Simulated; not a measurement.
# AlH3: Born-Oppenheimer dynamics

Aim: follow AlH3 for 15 steps with a Langevin thermostat (300 K) and see how far bonds stretch and how energy moves between motion and potential.

The runs use an electronic-structure code, Gaussian basis; r2SCAN/def2-SVP with D4 dispersion.

### Step 1. The relaxed structure

The geometry comes from an earlier relaxation with PBE0-D4 in a triple-zeta def2 set; it is a stationary point.

4 atoms, charge 0, spin multiplicity 1.

Atoms are counted from 1 here; the program's logs count them from 0.

Bond lengths: Al1–H2 1.586 Å, Al1–H3 1.586 Å, Al1–H4 1.586 Å. Angles: H2–Al1–H3 120.0°, H2–Al1–H4 120.0°, H3–Al1–H4 120.0°.

### Step 2. The run

Input file in.yaml:

```yaml
crystal:
  periodic: [false, false, false]
  atoms:
    - {symbol: Al, position_ang: [0.000001, 0.000000, 0.000010]}
    - {symbol: H, position_ang: [1.585410, -0.031150, 0.014922]}
    - {symbol: H, position_ang: [-0.765616, 1.388584, -0.019520]}
    - {symbol: H, position_ang: [-0.819794, -1.357434, 0.004579]}
basis:
  gaussian: {orbitals: def2-SVP}
hamiltonian: {xc: {name: r2SCAN}, dispersion: d4}
md: {timestep: 0.5 fs, n_steps: 15, ensemble: nvt_langevin, temperature: 300, initial_velocities: maxwell_boltzmann, friction: 0.01, seed: 259}
scf: {omitted_lower_state_checks: [starts]}
```

On the command line:

```
> dft run in.yaml --threads 4 --pin off --events-out ev --progress --plain --max-ram 3916MiB
```

Log, cut to the lines that bear on the results:

```text
Functional definition: r2SCAN
  name "r2SCAN"
  cite "Furness, Kaplan, Ning, Perdew & Sun, J. Phys. Chem. Lett. 11, 8208 (2020) doi:10.1021/acs.jpclett.0c02405"
  cite "Furness, Kaplan, Ning, Perdew & Sun, J. Phys. Chem. Lett. 11, 9248 (2020) doi:10.1021/acs.jpclett.0c03077"
  parent r2scan
[...]
367 factors; their error is unknown
[...]
mean field -6641.79519460 eV, -244.0814714311 hartree, gradient 1.8e-5 eV, S^2 0.000000; 0 other end points of the search recorded, 0 dependent functions left out
[...]
reference -6641.79520465 eV, -244.0814718004 hartree; 8, 8 occupied and 25, 25 virtual orbitals, 367 factors
md step     0: t =     0.00 fs  T =   225.0 K  F+E_penalty+E_count = -6641.80165492 eV  E_kin = 0.116334 eV  (19 SCF iters)
[...]
md step     4: t =     2.00 fs  T =   167.9 K  F+E_penalty+E_count = -6641.76787086 eV  E_kin = 0.086814 eV  (22 SCF iters)
[...]
md step     8: t =     4.00 fs  T =    67.4 K  F+E_penalty+E_count = -6641.70575632 eV  E_kin = 0.034855 eV  (23 SCF iters)
[...]
md step    12: t =     6.00 fs  T =    65.7 K  F+E_penalty+E_count = -6641.69583795 eV  E_kin = 0.033963 eV  (19 SCF iters)
[...]
md step    14: t =     7.00 fs  T =   109.0 K  F+E_penalty+E_count = -6641.71526161 eV  E_kin = 0.056380 eV  (23 SCF iters)
[...]
md step    15: t =     7.50 fs  T =   139.1 K  F+E_penalty+E_count = -6641.72918757 eV  E_kin = 0.071920 eV  (10 SCF iters)
Total energy: -6641.72919766 eV, -244.0790460884 hartree
Atom 0 at    -0.004200    -0.001467     0.007321 Å, force     0.989602    -0.339925    -0.393891 eV/Å
Atom 1 at     1.671557    -0.091083    -0.093582 Å, force    -1.025700     0.135992     0.170580 eV/Å
Atom 2 at    -0.804459     1.348054    -0.075185 Å, force     0.009256     0.286456     0.104202 eV/Å
Atom 3 at    -0.849430    -1.342964    -0.027905 Å, force     0.026842    -0.082523     0.119110 eV/Å
Dipole moment:    -0.014052     0.029942     0.073269 e Å
Checks for a lower state left out: starts
```

Wall time 3.1 s (4 threads of Arm Neoverse V2, shared host).

### Step 3. The trajectory

Step by step, with energies from the first frame:

| time (fs) | T (K) | potential (meV) | Al1–H2 (Å) |
| --- | --- | --- | --- |
| 0.0 | 225 | 0.0 | 1.586 |
| 0.5 | 228 | 1.6 | 1.604 |
| 1.0 | 202 | 8.1 | 1.623 |
| 1.5 | 205 | 19.2 | 1.642 |
| 2.0 | 168 | 33.8 | 1.659 |
| 2.5 | 140 | 49.8 | 1.675 |
| 3.0 | 113 | 66.4 | 1.689 |
| 3.5 | 93 | 82.4 | 1.701 |
| 4.0 | 67 | 95.9 | 1.711 |
| 4.5 | 55 | 105.4 | 1.716 |
| 5.0 | 40 | 110.5 | 1.719 |
| 5.5 | 52 | 110.4 | 1.717 |
| 6.0 | 66 | 105.8 | 1.713 |
| 6.5 | 74 | 97.9 | 1.706 |
| 7.0 | 109 | 86.4 | 1.695 |
| 7.5 | 139 | 72.5 | 1.681 |

Positions (Å) and forces (eV/Å) at 7.5 fs:

```xyz
4

Al   -0.004   -0.001    0.007    0.990   -0.340   -0.394
H     1.672   -0.091   -0.094   -1.026    0.136    0.171
H    -0.804    1.348   -0.075    0.009    0.286    0.104
H    -0.849   -1.343   -0.028    0.027   -0.083    0.119
```

### Step 4. Outcome

| quantity | value |
| --- | --- |
| length | 15 steps of 0.5 fs |
| temperature, first and last frame | 225, 139 K |
| temperature, second half | mean 75 K, from 40 to 139 K |
| swing of the potential | 110 meV |
| range of Al1–H2 | 1.586 to 1.719 Å |

What this shows: From 225 K at the start the temperature swings between 40 and 228 K: with 4 atoms it has no steady value yet; energy flows between kinetic and potential parts, and any thermostat adds or takes heat. The first value differs from the one set because the log counts other degrees of freedom than the draw of velocities did. Al1–H2 swings most, by 0.13 Å; no bond breaks. A run of 8 fs gives no averages.
